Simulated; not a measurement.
According to the unnamed program at the LDA level (PAW), KTaO3 in the cubic perovskite structure (Pm-3m) relaxes to a = 3.951 Å. K has 12 nearest neighbours from 2.79 Å (cuboctahedral); Ta has 6 nearest neighbours from 1.98 Å (octahedral). Its formation energy from the elements is -2.85 eV/atom, with no fitted shifts.

The Kohn–Sham gap is 2.14 eV (indirect). The valence maximum lies at R and the conduction minimum at Γ.

An equation-of-state fit gives a bulk modulus of 219 GPa. The relaxed-ion elastic constants in GPa are C11 = 492, C12 = 82.5, C44 = 101. The elastic constants imply a Debye temperature near 618 K. Perturbation theory gives ε∞ = 5.43. Letting the ions move raises it to ε0 = 168. Born charges are K +1.15, Ta +8.72, O -3.29 e. The phonon dispersion is stable (no imaginary branch). Without the LO–TO term the highest mode at Γ lies at 16.65 THz.

Measured, for comparison: gap (eV) 3.64 [indirect; temperature not stated; as given in Burak Himmetoglu, Anderson Janotti, Journal of Physics Condensed Matter (2016), arXiv:1601.06205] against 2.14 (no spin–orbit coupling); B₀ (GPa) 220 [temperature not stated; as given in S. Tinte, M. G. Stachiotti, C. O. Rodriguez et al., Physical review. B, Condensed matter (1998), arXiv:cond-mat/9809379] against 219; ε∞ 4.59 [room temperature; 300 K; as given in Yoshimasa Fujii, Tunetaro Sakudo, Journal of the Physical Society of Japan (1976), doi:10.1143/jpsj.41.888] against 5.43. The calculation is for a static lattice.

Symmetry was held in the LDA relaxation. The run is not spin-polarised. The references are the lowest solids computed at this level, not always the standard phases (solids in place of the gases). Scalar-relativistic: spin–orbit coupling is off unless named, which matters more the heavier the elements.

Potentials: the earlier of the program's two PAW sets. The files were generated under PBE; for other functionals the program regenerates the frozen cores, and for LDA and PBEsol the local potential too.
